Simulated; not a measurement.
# AlSi (doublet): correlated methods under varied settings

What do other methods and options give for AlSi (doublet) at this geometry, and how long do they take?

Program: an electronic-structure code, Gaussian basis. Level of theory: the settings change from run to run. These are calculated values, not measurements.

16 further runs of the same task are left out: 7 that didn't finish, 9 set aside as unsound or not needed. Runs told in other sessions of the task aren't counted.

### 1 What is computed

The geometry is a PBE0/def2-TZVP stationary point (not a proven minimum) of the parent state, kept for this charge and spin.

2 atoms, charge 0, spin multiplicity 2.

Atoms are counted from 1 here; the program's logs count them from 0.

Bond lengths: Si1–Al2 2.416 Å.

Geometry (Å):

```xyz
2
charge 0, multiplicity 2
Si    0.00000    0.00000    0.00000
Al    0.00000    0.00000    2.41620
```

### 2 NEVPT2(1,2)/cc-pVDZ

in.yaml

```yaml
crystal:
  periodic: [false, false, false]
  atoms:
    - {symbol: Si, position_ang: [0.000000, 0.000000, 0.000000]}
    - {symbol: Al, position_ang: [0.000000, 0.000000, 2.416200]}
basis:
  gaussian: {orbitals: cc-pVDZ}
magnetization: {spin_polarized: false, initial_magnetization: 1}
hamiltonian: {pseudopotentials: {relativity: scalar}}
correlation: {method: sc_nevpt2, electrons: outside_noble_gas, active_space: {window: {electrons: 1, orbitals: 2}}}
accuracy: high
```

The run is started by

```sh
$ dft run in.yaml --threads 1 --pin off --events-out ev --progress --plain --max-ram 2393MiB
```

The program printed:

```text
Functional definition: HF
  name "HF"
  cite "Fock, Z. Phys. 61, 126 (1930) doi:10.1007/BF01340294"
  parent pbe
  exchange = exact_x
  correlation = 0
689 factors; integrals over basis functions are off by at most 3.7e-9 eV
mean field evaluation 1: about -14466.2974 eV, gradient 7.1e0 eV
mean field evaluation 2: about -14466.3700 eV, gradient 7.1e0 eV
mean field evaluation 4: about -14466.7951 eV, gradient 1.1e0 eV
mean field evaluation 8: about -14466.8194 eV, gradient 2.4e-1 eV
mean field evaluation 16: about -14466.8224 eV, gradient 3.5e-2 eV
mean field evaluation 32: about -14466.8224 eV, gradient 2.6e-7 eV
mean field evaluation 64: about -14467.5096 eV, gradient 9.3e-9 eV
mean field evaluation 96: about -14466.8224 eV, gradient 1.1e-8 eV
mean field evaluation 128: about -14466.8225 eV, gradient 2.2e-2 eV
mean field evaluation 160: about -14467.5065 eV, gradient 1.6e-1 eV
mean field evaluation 192: about -14466.8052 eV, gradient 1.1e0 eV
mean field evaluation 224: about -14467.5005 eV, gradient 2.5e-1 eV
mean field evaluation 256: about -14466.8224 eV, gradient 9.9e-3 eV
mean field -14467.50960487 eV, -531.6711715488 hartree, gradient 3.8e-9 eV, S^2 0.750000; 16 other end points of the search recorded, 0 dependent functions left out
reference -14467.50960487 eV, -531.6711715488 hartree; 14, 13 occupied and 22, 23 virtual orbitals, 689 factors
state -14467.50960487 eV, -531.6711715488 hartree
state -14467.50960487 eV, -531.6711715488 hartree; corrected -14470.28957797 eV, -531.7733336759 hartree
WARN: 1 active orbitals are nearly empty or full. The corrections depend on them more than the energy does, and are more stable in an active space without them
Total energy: -14470.28957797 eV, -531.7733336759 hartree
Relativity: scalar
```

Run time: 6.5 s. Hardware: 1 thread of Arm Neoverse N1, shared host.

From the report: 1 determinant; active occupations 1.00, 0.00. The report marks this result as in doubt.

### 3 NEVPT2(1,8)/cc-pVDZ

in.yaml

```yaml
crystal:
  periodic: [false, false, false]
  atoms:
    - {symbol: Si, position_ang: [0.000000, 0.000000, 0.000000]}
    - {symbol: Al, position_ang: [0.000000, 0.000000, 2.416200]}
basis:
  gaussian: {orbitals: cc-pVDZ}
magnetization: {spin_polarized: false, initial_magnetization: 1}
correlation: {method: sc_nevpt2, electrons: valence, active_space: {window: {electrons: 1, orbitals: 8}, states: [{multiplicity: 2, weights: [1, 1, 0.5, 1]}]}}
scf: {lower_state_search: light}
```

Same command.

The program printed (excerpt; [...] marks lines left out):

```text
Functional definition: HF
  name "HF"
  cite "Fock, Z. Phys. 61, 126 (1930) doi:10.1007/BF01340294"
  parent pbe
[...]
659 factors; integrals over basis functions are off by at most 1.1e-7 eV
[...]
mean field -14441.98307731 eV, -530.7330889635 hartree, gradient 8.1e-7 eV, S^2 0.750000; 16 other end points of the search recorded, 0 dependent functions left out
reference -14441.98307731 eV, -530.7330889635 hartree; 14, 13 occupied and 22, 23 virtual orbitals, 659 factors
state -14441.77107415 eV, -530.7252979909 hartree
state -14441.70483047 eV, -530.7228635805 hartree
state -14438.38980079 eV, -530.6010384869 hartree
state -14438.29213615 eV, -530.5974493774 hartree
state -14441.77107415 eV, -530.7252979909 hartree; corrected -14444.70652427 eV, -530.8331737932 hartree
state -14441.70483047 eV, -530.7228635805 hartree; corrected -14444.77056060 eV, -530.8355270848 hartree
state -14438.38980079 eV, -530.6010384869 hartree; corrected -14441.49749164 eV, -530.7152440192 hartree
state -14438.29213615 eV, -530.5974493774 hartree; corrected -14441.56844511 eV, -530.7178515112 hartree
WARN: 4 active orbitals are nearly empty or full. The corrections depend on them more than the energy does, and are more stable in an active space without them
Total energy: -14443.36979309 eV, -530.7840498282 hartree
```

Run time: 7.5 s. Hardware: 1 thread of Arm Neoverse N1, shared host.

From the report: 8 determinants; active occupations (of the averaged states) 0.29, 0.29, 0.29, 0.14, 0.00, 0.00, 0.00, 0.00. The report marks this result as in doubt.

### 4 MRCISD+Q(relaxed)(7,7)/6-31G

in.yaml

```yaml
crystal:
  periodic: [false, false, false]
  atoms:
    - {symbol: Si, position_ang: [0.000000, 0.000000, 0.000000]}
    - {symbol: Al, position_ang: [0.000000, 0.000000, 2.416200]}
basis:
  gaussian: {orbitals: 6-31G}
magnetization: {spin_polarized: false, initial_magnetization: 1}
hamiltonian: {pseudopotentials: {relativity: none}}
correlation: {method: fic_mrcisd_q_relaxed, electrons: outside_noble_gas, active_space: {window: {electrons: 7, orbitals: 7}, states: [{multiplicity: 2, weights: [1, 0.5, 0.5, 1]}, {multiplicity: 4, weights: [1]}]}}
```

Same command.

The program printed:

```text
Functional definition: HF
  name "HF"
  cite "Fock, Z. Phys. 61, 126 (1930) doi:10.1007/BF01340294"
  parent pbe
  exchange = exact_x
  correlation = 0
492 factors; integrals over basis functions are off by at most 1.2e-7 eV
mean field evaluation 1: about -14439.4473 eV, gradient 7.5e0 eV
mean field evaluation 2: about -14439.4491 eV, gradient 7.5e0 eV
mean field evaluation 4: about -14439.9206 eV, gradient 9.5e-1 eV
mean field evaluation 8: about -14439.9576 eV, gradient 9.0e-2 eV
mean field evaluation 16: about -14440.0291 eV, gradient 6.1e-1 eV
mean field evaluation 32: about -14440.5017 eV, gradient 2.9e-6 eV
mean field evaluation 64: about -14440.2849 eV, gradient 1.8e-6 eV
mean field evaluation 96: about -14440.4911 eV, gradient 3.0e-1 eV
mean field evaluation 128: about -14440.2849 eV, gradient 1.9e-6 eV
mean field evaluation 160: about -14440.2849 eV, gradient 1.4e-3 eV
mean field -14440.50174280 eV, -530.6786509242 hartree, gradient 2.1e-6 eV, S^2 0.750000; 16 other end points of the search recorded, 0 dependent functions left out
reference -14440.50174280 eV, -530.6786509242 hartree; 14, 13 occupied and 12, 13 virtual orbitals, 492 factors
state -14442.07794136 eV, -530.7365751529 hartree
state -14442.07132335 eV, -530.7363319457 hartree
state -14441.75809555 eV, -530.7248210364 hartree
state -14441.75809541 eV, -530.7248210311 hartree
contracted CI cycle   1: correlation 0.00000000 eV, 0.0000000000 hartree, residual 5.10e0 eV
contracted CI cycle   2: correlation -0.90555851 eV, -0.0332786616 hartree, residual 1.15e0 eV
contracted CI cycle   3: correlation -0.94971208 eV, -0.0349012752 hartree, residual 4.03e-1 eV
contracted CI cycle   4: correlation -0.95415724 eV, -0.0350646320 hartree, residual 1.85e-1 eV
contracted CI cycle   5: correlation -0.95517885 eV, -0.0351021751 hartree, residual 8.56e-2 eV
contracted CI cycle   6: correlation -0.95541693 eV, -0.0351109244 hartree, residual 3.50e-2 eV
contracted CI cycle   7: correlation -0.95544930 eV, -0.0351121143 hartree, residual 1.78e-2 eV
contracted CI cycle   8: correlation -0.95546052 eV, -0.0351125264 hartree, residual 7.19e-3 eV
contracted CI cycle   9: correlation -0.95546274 eV, -0.0351126082 hartree, residual 3.11e-3 eV
contracted CI cycle  10: correlation -0.95546320 eV, -0.0351126251 hartree, residual 1.73e-3 eV
contracted CI cycle  11: correlation -0.95546337 eV, -0.0351126310 hartree, residual 9.61e-4 eV
state -14442.07794136 eV, -530.7365751529 hartree; corrected -14443.07097796 eV, -530.7730685748 hartree
contracted CI cycle   1: correlation -0.00000000 eV, -0.0000000000 hartree, residual 5.11e0 eV
contracted CI cycle   2: correlation -0.91102037 eV, -0.0334793811 hartree, residual 1.15e0 eV
contracted CI cycle   3: correlation -0.95560709 eV, -0.0351179127 hartree, residual 4.07e-1 eV
contracted CI cycle   4: correlation -0.96011191 eV, -0.0352834619 hartree, residual 1.88e-1 eV
contracted CI cycle   5: correlation -0.96120466 eV, -0.0353236196 hartree, residual 8.62e-2 eV
contracted CI cycle   6: correlation -0.96145042 eV, -0.0353326512 hartree, residual 3.49e-2 eV
contracted CI cycle   7: correlation -0.96148436 eV, -0.0353338986 hartree, residual 1.84e-2 eV
contracted CI cycle   8: correlation -0.96149747 eV, -0.0353343801 hartree, residual 8.49e-3 eV
contracted CI cycle   9: correlation -0.96150129 eV, -0.0353345207 hartree, residual 4.58e-3 eV
contracted CI cycle  10: correlation -0.96150249 eV, -0.0353345646 hartree, residual 3.04e-3 eV
contracted CI cycle  11: correlation -0.96150295 eV, -0.0353345815 hartree, residual 1.56e-3 eV
contracted CI cycle  12: correlation -0.96150305 eV, -0.0353345855 hartree, residual 7.35e-4 eV
state -14442.07132335 eV, -530.7363319457 hartree; corrected -14443.07120076 eV, -530.7730767627 hartree
contracted CI cycle   1: correlation 0.00000000 eV, 0.0000000000 hartree, residual 5.44e0 eV
contracted CI cycle   2: correlation -1.08616456 eV, -0.0399158112 hartree, residual 1.35e0 eV
contracted CI cycle   3: correlation -1.15137263 eV, -0.0423121639 hartree, residual 5.88e-1 eV
contracted CI cycle   4: correlation -1.16336038 eV, -0.0427527056 hartree, residual 2.06e-1 eV
contracted CI cycle   5: correlation -1.16477219 eV, -0.0428045883 hartree, residual 9.19e-2 eV
contracted CI cycle   6: correlation -1.16511042 eV, -0.0428170182 hartree, residual 3.62e-2 eV
contracted CI cycle   7: correlation -1.16516507 eV, -0.0428190267 hartree, residual 1.34e-2 eV
contracted CI cycle   8: correlation -1.16517204 eV, -0.0428192827 hartree, residual 7.97e-3 eV
contracted CI cycle   9: correlation -1.16517480 eV, -0.0428193842 hartree, residual 3.39e-3 eV
contracted CI cycle  10: correlation -1.16517549 eV, -0.0428194094 hartree, residual 2.09e-3 eV
contracted CI cycle  11: correlation -1.16517582 eV, -0.0428194216 hartree, residual 1.89e-3 eV
contracted CI cycle  12: correlation -1.16517603 eV, -0.0428194295 hartree, residual 1.52e-3 eV
contracted CI cycle  13: correlation -1.16517617 eV, -0.0428194343 hartree, residual 1.09e-3 eV
contracted CI cycle   1: correlation 0.00000000 eV, 0.0000000000 hartree, residual 5.44e0 eV
contracted CI cycle   2: correlation -1.08617191 eV, -0.0399160813 hartree, residual 1.35e0 eV
contracted CI cycle   3: correlation -1.15032469 eV, -0.0422736528 hartree, residual 6.12e-1 eV
contracted CI cycle   4: correlation -1.16312543 eV, -0.0427440713 hartree, residual 2.22e-1 eV
contracted CI cycle   5: correlation -1.16473079 eV, -0.0428030671 hartree, residual 9.78e-2 eV
contracted CI cycle   6: correlation -1.16511648 eV, -0.0428172410 hartree, residual 3.77e-2 eV
contracted CI cycle   7: correlation -1.16517668 eV, -0.0428194531 hartree, residual 1.24e-2 eV
contracted CI cycle   8: correlation -1.16518360 eV, -0.0428197074 hartree, residual 4.78e-3 eV
contracted CI cycle   9: correlation -1.16518454 eV, -0.0428197420 hartree, residual 2.07e-3 eV
contracted CI cycle  10: correlation -1.16518475 eV, -0.0428197499 hartree, residual 1.03e-3 eV
state -14441.75809555 eV, -530.7248210364 hartree; corrected -14442.98669799 eV, -530.7699713430 hartree
state -14441.75809541 eV, -530.7248210311 hartree; corrected -14442.98669784 eV, -530.7699713377 hartree
state -14442.82530268 eV, -530.7640401750 hartree
contracted CI cycle   1: correlation 0.00000000 eV, 0.0000000000 hartree, residual 5.29e0 eV
contracted CI cycle   2: correlation -1.01489290 eV, -0.0372966260 hartree, residual 1.29e0 eV
contracted CI cycle   3: correlation -1.07289439 eV, -0.0394281418 hartree, residual 6.15e-1 eV
contracted CI cycle   4: correlation -1.08596845 eV, -0.0399086045 hartree, residual 2.24e-1 eV
contracted CI cycle   5: correlation -1.08757479 eV, -0.0399676363 hartree, residual 1.01e-1 eV
contracted CI cycle   6: correlation -1.08801857 eV, -0.0399839451 hartree, residual 3.94e-2 eV
contracted CI cycle   7: correlation -1.08808285 eV, -0.0399863073 hartree, residual 1.37e-2 eV
contracted CI cycle   8: correlation -1.08809221 eV, -0.0399866511 hartree, residual 5.60e-3 eV
contracted CI cycle   9: correlation -1.08809334 eV, -0.0399866928 hartree, residual 2.89e-3 eV
contracted CI cycle  10: correlation -1.08809367 eV, -0.0399867050 hartree, residual 1.32e-3 eV
state -14442.82530268 eV, -530.7640401750 hartree; corrected -14443.96725739 eV, -530.8060062363 hartree
an earlier search ended where averaged states of different weights were degenerate, so these states were given the mean of their weights and the orbitals were optimised with it
Total energy: -14443.26347065 eV, -530.7801425507 hartree
```

Run time: 13 s. Hardware: 1 thread of Arm Neoverse N1, shared host.

From the report: 304 determinants; active occupations (of the averaged states) 1.99, 1.88, 1.17, 1.06, 0.73, 0.10, 0.08.

[end of part 1 of 2]
